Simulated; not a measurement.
In PBE (plane waves, PAW), RuS2 in the cubic phase (Pa-3; Ru on 4a, S on 8c) relaxes to a = 5.649 Å. Ru has 6 nearest neighbours from 2.36 Å (octahedral); S has 4 nearest neighbours from 2.22 Å (tetrahedral). Against the elements it lies at -0.57 eV/atom, with no fitted shifts.

The Kohn–Sham gap is 0.57 eV (indirect). The valence maximum lies on the Γ–X line, 89 % of the way from Γ and the conduction minimum at Γ.

Measured, for comparison: ΔH_f (eV/atom) -0.71 [room temperature; 298 K; as given in Amanda Wang, Ryan Kingsbury, Matthew McDermott et al., Scientific Reports (2021), doi:10.1038/s41598-021-94550-5] against -0.57. The calculation is for a static lattice.

The cell was relaxed with PBE under the symmetry of its start. No spin polarisation was allowed. The references are the lowest solids computed at this level, not always the standard phases. Scalar-relativistic: spin–orbit coupling is off unless named, which matters more the heavier the elements.

Potentials: the later of the program's two PAW sets.
